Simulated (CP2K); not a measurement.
# C2H3N (acetonitrile): AM1

What is the energy change on altering one bond length of C2H3N (acetonitrile) at AM1? 

Program for the calculation: CP2K 2026.2.

5 further runs of the same task are left out: 5 that didn't finish.

**What was measured.**

From NIST CCCBDB, for the gas: dipole moment 3.92 D.

The results are compared with them further down.

## (1) The structure to begin with

The species is C2H3N (6 atoms), meant as a singlet with charge 0. As SMILES, `CC#N`. The coordinates come from a PBE0-D4/def2-TZVP relaxation.

Bond lengths: C1–C2 1.449 Å, C2–N3 1.149 Å, C1–H4 1.091 Å, C1–H5 1.091 Å, C1–H6 1.091 Å. Angles: C1–C2–N3 180.0°, C2–C1–H4 110.1°, C2–C1–H5 110.1°, C2–C1–H6 110.1°, H4–C1–H5 108.8°, H4–C1–H6 108.8°, H5–C1–H6 108.8°.

## (2) A single-point energy at AM1

Input file gas.inp:

```
&global
 project gas
 run_type ENERGY
 print_level MEDIUM
&end global

&force_eval
 method QS
 &dft
  ! Quickstep
  &qs
   method AM1
   eps_default 1.0E-10
   &se
    &coulomb
     cutoff [angstrom] 50
     rc_range [angstrom] 0
    &end coulomb
    &exchange
     cutoff [angstrom] 50
     rc_range [angstrom] 0
    &end exchange
   &end se
  &end qs
  ! isolated system
  &poisson
   periodic NONE
   poisson_solver ANALYTIC
  &end poisson
  ! SCF settings
  &scf
   scf_guess ATOMIC
   eps_scf 1.0E-07
   max_scf 100
   added_mos 4
   &diagonalization
    algorithm STANDARD
   &end diagonalization
   &mixing
    method DIRECT_P_MIXING
    alpha 0.4
   &end mixing
  &end scf
  &print
   &moments
    periodic F
    reference COM
    max_moment 1
   &end moments
   &mo ON
    energies T
    occupation_numbers T
    ndigits 6
    &each
     qs_scf 0
    &end each
    add_last NUMERIC
   &end mo
   &hirshfeld OFF
   &end hirshfeld
  &end print
 &end dft
 ! structure
 &subsys
  &cell
   abc 10.5 10.7 10.1
   periodic NONE
  &end cell
  &coord
   C     -0.280940     0.335300    -0.214270
   C      0.554920    -0.662210     0.423280
   N      1.217610    -1.453160     0.928690
   H      0.116120     0.582760    -1.199830
   H     -1.297020    -0.044950    -0.329220
   H     -0.310690     1.242250     0.391350
  &end coord
  &topology
   &center_coordinates
   &end center_coordinates
  &end topology
 &end subsys
&end force_eval
```

The run is started by

```
$ OMP_NUM_THREADS=1 cp2k.psmp -i gas.inp > gas.out 2>&1
```

The log of the run:

```text
CP2K| version string:                                       CP2K version 2026.2
[...]
 GLOBAL| Method name                                                        CP2K
[...]
 GLOBAL| Run type                                                         ENERGY
[...]
                             - Atoms:                                          6
[...]
                             - Spherical basis functions:                     15
[...]
 Number of electrons:                                                         16
[...]
     1 P_Mix/Diag. 0.40E+00    0.0     0.74786419       -13.6516228328 -1.37E+01
[...]
    16 DIIS/Diag.  0.18E-07    0.0     0.00000003       -18.5154295172 -4.26E-14
  *** SCF run converged in    16 steps ***
  Core-core repulsion energy [eV]:                            705.68227867709822
  Core Hamiltonian energy [eV]:                              -785.15888209673653
  Two-electron integral energy [eV]:                         -848.70771288112678
  Electronic energy [eV]:                                   -1209.51273853729981
  Total energy [eV]:                                         -503.83045986020164
  Atomic reference energy [eV]:                               504.72780690370803
  Heat of formation [kcal/mol]:                                20.69331605811886
[...]
 SE_DIPOLE| Moment [Debye]          1.64909019      -1.96807579       1.25780527
 SE_DIPOLE| Derivative [a.u.]       0.00000000       0.00000000       0.00000000
 ENERGY| Total FORCE_EVAL ( QS ) energy [hartree]            -18.515429517150743
[...]
```

Wall time 0.22 s (1 thread of Arm Neoverse V2, shared host).

## (3) The distorted shape at the same level

Input file job.inp:

```
&GLOBAL
 PROJECT job
 RUN_TYPE ENERGY
 PRINT_LEVEL MEDIUM
&END

&FORCE_EVAL
 METHOD Quickstep
 &DFT
  CHARGE 0
  MULTIPLICITY 1
  &QS
   METHOD AM1
   EPS_DEFAULT 1.0E-10
   &SE
    &COULOMB
     CUTOFF [angstrom] 50
     RC_RANGE [angstrom] 0
    &END
    &EXCHANGE
     CUTOFF [angstrom] 50
     RC_RANGE [angstrom] 0
    &END
   &END
  &END
  ! isolated system
  &POISSON
   PERIODIC NONE
   POISSON_SOLVER ANALYTIC
  &END
  &SCF
   SCF_GUESS ATOMIC
   EPS_SCF 1.0E-07
   MAX_SCF 100
   ADDED_MOS 4
   &DIAGONALIZATION
    ALGORITHM STANDARD
   &END
   &MIXING
    METHOD DIRECT_P_MIXING
    ALPHA 0.4
   &END
  &END
  ! extra output
  &PRINT
   &MOMENTS
    PERIODIC F
    REFERENCE COM
    MAX_MOMENT 1
   &END
   &MO ON
    ENERGIES T
    OCCUPATION_NUMBERS T
    NDIGITS 6
    &EACH
     QS_SCF 0
    &END
    ADD_LAST NUMERIC
   &END
   &HIRSHFELD OFF
   &END
  &END
 &END
 ! structure
 &SUBSYS
  &CELL
   ABC [angstrom] 10.9 11.2 10.4
   PERIODIC NONE
  &END
  &COORD
   C     -0.698877     0.834063    -0.533050
   C      0.554920    -0.662210     0.423280
   N      1.217610    -1.453160     0.928690
   H     -0.301817     1.081523    -1.518610
   H     -1.714957     0.453813    -0.648000
   H     -0.728627     1.741013     0.072570
  &END
  &TOPOLOGY
   &CENTER_COORDINATES
   &END
  &END
 &END
&END
```

The run is started by

```
$ OMP_NUM_THREADS=1 cp2k.psmp -i job.inp -o job.out
```

The log of the run:

```text
CP2K| version string:                                       CP2K version 2026.2
[...]
 GLOBAL| Method name                                                        CP2K
[...]
 GLOBAL| Run type                                                         ENERGY
[...]
                             - Atoms:                                          6
[...]
                             - Spherical basis functions:                     15
[...]
 Number of electrons:                                                         16
[...]
     1 P_Mix/Diag. 0.40E+00    0.0     0.70479063       -13.8452634704 -1.38E+01
[...]
    15 DIIS/Diag.  0.39E-07    0.0     0.00000006       -18.3680671992 -2.22E-12
  *** SCF run converged in    15 steps ***
  Core-core repulsion energy [eV]:                            624.91483317964958
  Core Hamiltonian energy [eV]:                              -778.93202285631230
  Two-electron integral energy [eV]:                         -691.60667516879801
  Electronic energy [eV]:                                   -1124.73536044071125
  Total energy [eV]:                                         -499.82052726106167
  Atomic reference energy [eV]:                               504.72780690370803
  Heat of formation [kcal/mol]:                               113.16456588975707
[...]
 SE_DIPOLE| Moment [Debye]          2.84781323      -3.39862572       2.17212603
 SE_DIPOLE| Derivative [a.u.]       0.00000000       0.00000000       0.00000000
 ENERGY| Total FORCE_EVAL ( QS ) energy [hartree]            -18.368067199222402
[...]
```

Wall time 0.22 s (1 thread of Arm Neoverse V2, shared host).

## (4) Outcome

At AM1:

| quantity | value |
| --- | --- |
| first shape: total energy | -18.51543 Eh |
| first shape: dipole moment | 2.86 D |
| first shape: HOMO energy | -12.64 eV |
| first shape: LUMO energy | 1.76 eV |
| first shape: HOMO–LUMO gap | 14.40 eV |
| first shape: heat of formation | 20.7 kcal/mol |
| distorted shape: total energy | -18.36807 Eh |
| distorted shape: dipole moment | 4.94 D |
| distorted shape: HOMO energy | -11.63 eV |
| distorted shape: LUMO energy | -0.92 eV |
| distorted shape: HOMO–LUMO gap | 10.71 eV |
| distorted shape: heat of formation | 113.2 kcal/mol |
| energy change with the C1–C2 bond stretched from 1.449 to 2.174 Å | 4.010 eV |

**Reading.** With the C1–C2 bond stretched from 1.449 to 2.174 Å the energy rises by 4.01 eV (387 kJ/mol). The first shape isn't relaxed at this level, so the change isn't measured from a minimum. The measured dipole moment is 3.92 D (NIST CCCBDB); the computed value is 1.06 D (27 %) too low.
